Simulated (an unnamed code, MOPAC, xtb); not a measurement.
Spectroscopic constants of ClO, multiplicity 2 (the spin of the measured ground state).

The constants come from a fifth-degree fit in 1/R (seven points, main isotopes). Runs in def2 and cc sets follow the lowest solution found near the PBE0 minimum.

Run with the unnamed code (Gaussian basis) for Hartree–Fock, density functionals and correlated methods; MOPAC for PM3, PM6, PM7 (differences of heats of formation); xtb for the GFN methods.  The GFN methods have no spin term and hold the electronic entropy of 300 K.

```json
[
 {"level": "PM3", "r_e (Å)": "1.568", "ω_e (cm⁻¹)": "862", "B_e (cm⁻¹)": "0.625", "α_e (cm⁻¹)": "0.0056", "D_e (eV)": "-", "dipole (D)": "-"},
 {"level": "PM6", "r_e (Å)": "1.584", "ω_e (cm⁻¹)": "960", "B_e (cm⁻¹)": "0.612", "α_e (cm⁻¹)": "0.0041", "D_e (eV)": "-", "dipole (D)": "-"},
 {"level": "PM7", "r_e (Å)": "1.567", "ω_e (cm⁻¹)": "959", "B_e (cm⁻¹)": "0.625", "α_e (cm⁻¹)": "0.0041", "D_e (eV)": "-", "dipole (D)": "-"},
 {"level": "GFN1-xTB", "r_e (Å)": "1.534", "ω_e (cm⁻¹)": "1017", "B_e (cm⁻¹)": "0.653", "α_e (cm⁻¹)": "0.0043", "D_e (eV)": "-", "dipole (D)": "-"},
 {"level": "GFN2-xTB", "r_e (Å)": "1.540", "ω_e (cm⁻¹)": "887", "B_e (cm⁻¹)": "0.648", "α_e (cm⁻¹)": "0.0038", "D_e (eV)": "-", "dipole (D)": "-"},
 {"level": "SVWN5/def2-TZVPP", "r_e (Å)": "1.555", "ω_e (cm⁻¹)": "921", "B_e (cm⁻¹)": "0.635", "α_e (cm⁻¹)": "0.0053", "D_e (eV)": "4.50", "dipole (D)": "1.56"},
 {"level": "PBE/def2-TZVPP", "r_e (Å)": "1.583", "ω_e (cm⁻¹)": "863", "B_e (cm⁻¹)": "0.613", "α_e (cm⁻¹)": "0.0053", "D_e (eV)": "3.50", "dipole (D)": "1.43"},
 {"level": "r2SCAN/def2-TZVPP", "r_e (Å)": "1.575", "ω_e (cm⁻¹)": "872", "B_e (cm⁻¹)": "0.619", "α_e (cm⁻¹)": "0.0054", "D_e (eV)": "3.04", "dipole (D)": "1.29"},
 {"level": "B97M-V/def2-TZVPP", "r_e (Å)": "1.573", "ω_e (cm⁻¹)": "868", "B_e (cm⁻¹)": "0.621", "α_e (cm⁻¹)": "0.0055", "D_e (eV)": "2.93", "dipole (D)": "1.22"},
 {"level": "B3LYP/def2-TZVPP", "r_e (Å)": "1.580", "ω_e (cm⁻¹)": "857", "B_e (cm⁻¹)": "0.616", "α_e (cm⁻¹)": "0.0054", "D_e (eV)": "2.84", "dipole (D)": "1.40"},
 {"level": "PBE0/def2-TZVPP", "r_e (Å)": "1.562", "ω_e (cm⁻¹)": "900", "B_e (cm⁻¹)": "0.630", "α_e (cm⁻¹)": "0.0055", "D_e (eV)": "2.90", "dipole (D)": "1.33"},
 {"level": "BHLYP/def2-TZVPP", "r_e (Å)": "1.564", "ω_e (cm⁻¹)": "875", "B_e (cm⁻¹)": "0.628", "α_e (cm⁻¹)": "0.0056", "D_e (eV)": "2.16", "dipole (D)": "1.23"},
 {"level": "CAM-B3LYP/def2-TZVPP", "r_e (Å)": "1.564", "ω_e (cm⁻¹)": "891", "B_e (cm⁻¹)": "0.628", "α_e (cm⁻¹)": "0.0054", "D_e (eV)": "2.80", "dipole (D)": "1.42"},
 {"level": "wB97X-V/def2-TZVPP", "r_e (Å)": "1.562", "ω_e (cm⁻¹)": "912", "B_e (cm⁻¹)": "0.630", "α_e (cm⁻¹)": "0.0054", "D_e (eV)": "2.89", "dipole (D)": "1.36"},
 {"level": "wB97M-V/def2-TZVPP", "r_e (Å)": "1.566", "ω_e (cm⁻¹)": "897", "B_e (cm⁻¹)": "0.627", "α_e (cm⁻¹)": "0.0054", "D_e (eV)": "2.88", "dipole (D)": "1.38"},
 {"level": "B2PLYP/def2-TZVPP", "r_e (Å)": "1.571", "ω_e (cm⁻¹)": "877", "B_e (cm⁻¹)": "0.622", "α_e (cm⁻¹)": "0.0058", "D_e (eV)": "2.72", "dipole (D)": "-"},
 {"level": "CCSD/aug-cc-pV(T+d)Z", "r_e (Å)": "1.576", "ω_e (cm⁻¹)": "857", "B_e (cm⁻¹)": "0.619", "α_e (cm⁻¹)": "0.0058", "D_e (eV)": "-", "dipole (D)": "-"},
 {"level": "CCSD/def2-TZVPP", "r_e (Å)": "1.577", "ω_e (cm⁻¹)": "856", "B_e (cm⁻¹)": "0.617", "α_e (cm⁻¹)": "0.0058", "D_e (eV)": "2.26", "dipole (D)": "-"},
 {"level": "CCSD/aug-cc-pV(Q+d)Z", "r_e (Å)": "1.568", "ω_e (cm⁻¹)": "869", "B_e (cm⁻¹)": "0.625", "α_e (cm⁻¹)": "0.0058", "D_e (eV)": "-", "dipole (D)": "-"},
 {"level": "CCSD/def2-QZVPP", "r_e (Å)": "1.568", "ω_e (cm⁻¹)": "866", "B_e (cm⁻¹)": "0.625", "α_e (cm⁻¹)": "0.0058", "D_e (eV)": "2.40", "dipole (D)": "-"},
 {"level": "CCSD(T)/aug-cc-pV(T+d)Z", "r_e (Å)": "1.582", "ω_e (cm⁻¹)": "844", "B_e (cm⁻¹)": "0.614", "α_e (cm⁻¹)": "0.0059", "D_e (eV)": "-", "dipole (D)": "-"},
 {"level": "CCSD(T)/def2-TZVPP", "r_e (Å)": "1.583", "ω_e (cm⁻¹)": "843", "B_e (cm⁻¹)": "0.613", "α_e (cm⁻¹)": "0.0059", "D_e (eV)": "2.50", "dipole (D)": "-"},
 {"level": "CCSD(T)/aug-cc-pV(Q+d)Z", "r_e (Å)": "1.573", "ω_e (cm⁻¹)": "856", "B_e (cm⁻¹)": "0.620", "α_e (cm⁻¹)": "0.0059", "D_e (eV)": "-", "dipole (D)": "-"},
 {"level": "CCSD(T)/def2-QZVPP", "r_e (Å)": "1.574", "ω_e (cm⁻¹)": "854", "B_e (cm⁻¹)": "0.620", "α_e (cm⁻¹)": "0.0059", "D_e (eV)": "2.66", "dipole (D)": "-"},
 {"level": "CCSD(T)/CBS(aug-cc-pV(T+d)Z, aug-cc-pV(Q+d)Z)", "r_e (Å)": "1.570", "ω_e (cm⁻¹)": "863", "B_e (cm⁻¹)": "0.623", "α_e (cm⁻¹)": "0.0058", "D_e (eV)": "-", "dipole (D)": "-"},
 {"level": "CCSD(T)/CBS(def2-TZVPP, def2-QZVPP)", "r_e (Å)": "1.570", "ω_e (cm⁻¹)": "860", "B_e (cm⁻¹)": "0.623", "α_e (cm⁻¹)": "0.0059", "D_e (eV)": "-", "dipole (D)": "-"}
]
```

D_e counts from each atom's lowest state at the same level, without counterpoise or zero-point energy.

Correlated levels freeze the cores. CBS(a, b) extrapolates the correlation energy as X⁻³ and adds the Hartree–Fock energy of set b. The state reached by PM3, PM6, PM7 isn't checked; PM7 holds dispersion and hydrogen-bond terms.

Measured for the ground state: r_e 1.5696 Å [Huber and Herzberg (1979), NIST Chemistry WebBook]. ω_e 853.64 cm-1, ω_e x_e 5.5183 cm-1, B_e 0.62346 cm-1, α_e 0.0059357 cm-1 [Irikura, J. Phys. Chem. Ref. Data 36, 389 (2007)]. D_0 2.734 ± 0.001 eV (a handbook's tabulated 298 K bond energy less 3RT/2; such tables hold older values) [Luo, bond dissociation energies, CRC Handbook]. dipole 1.239 D [compilation of Liu, Meijer and Pérez-Ríos].

The unnamed code is an electronic-structure program.
